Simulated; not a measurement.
## Work function of some transition metals

Method: r²SCAN (plane waves, PAW). References are measured values at room or unstated temperature, uncorrected, so that the deviations hold thermal and zero-point effects besides the level's error. The table is a random draw of 10 from 37 values with such references.

Values in eV.

```
solid                reference  r²SCAN  deviation (eV)
------------  ----------------  ------  --------------
fcc Pd (111)  5.67 (5.44–5.90)    5.22           -0.45
bcc Mo (100)             4.45†    3.77           -0.68
bcc Nb (111)             4.08†       ?               ?
fcc Au (100)             5.22†    5.09           -0.13
fcc Pt (100)  5.75 (5.70–5.90)    5.73          -0.020
bcc W (100)              4.65†    4.07           -0.58
fcc Cu (211)             4.53†    4.54          +0.010
fcc Ir (100)             5.96†    5.64           -0.32
fcc Cu (110)              4.56    4.44           -0.12
bcc Mo (110)             4.95†    4.58           -0.37
```

Task: Estimate the withheld r²SCAN value.

Result: The deviations of the other rows run from -0.68 eV to +0.010 eV, with a median of -0.32 eV; carried to the reference 4.08 it gives 3.76 eV. The run gives 3.83 eV (-0.25 eV); the row was picked among those where that median comes within half of the row's own deviation. Over these 10 values the mean deviation is -0.29 eV, the mean absolute deviation 0.29 eV (median 0.29 eV), and the worst case bcc Mo (100) at -0.68 eV (its reference is marked and can be at fault), while the 3 unmarked rows have a mean absolute deviation of 0.20 eV; the value is too low in 9 of 10 cases. Over all 37 the mean deviation is -0.29 eV and the mean absolute deviation 0.29 eV (median 0.26 eV).

Spin–orbit coupling is left out, also for the solids with elements from indium on (fcc Au, fcc Pt, bcc W, fcc Ir); its size isn't shown.

† marks references with one source in our tables, § those from which another value on file, of any temperature, differs by over 15 %.

Brackets give the range of our sources, which can hold other temperatures.

Differences are worked out from the printed values.

The slabs are relaxed but unreconstructed (1×1), whereas the clean (100) faces of Au, Pt and Ir reconstruct, and those of W and Mo do so on cooling; part of these rows' deviations can come from that. Each level is taken at its own relaxed cell. The program's density-functional and Hartree–Fock values are scalar-relativistic unless marked +SOC, with PAW data made under PBE.

Not in this set, of the transition metals with a reference value in our tables and a result at some level: 6 for no value at r²SCAN (not run, a failed fit, an unstable or unbound cell, or a value held back for tests); 2 for a structure that the level left (r²SCAN) (fcc Pt, fcc Pt); 1 for a run that failed a test (r²SCAN) (bcc Fe). These can be a level's worst cases. Layered and molecular crystals are counted apart. The metals Ce to Yb are counted apart.

References as tabulated in Tran et al. (2019), arXiv:1902.07811; Patra et al. (2017), arXiv:1702.08515.
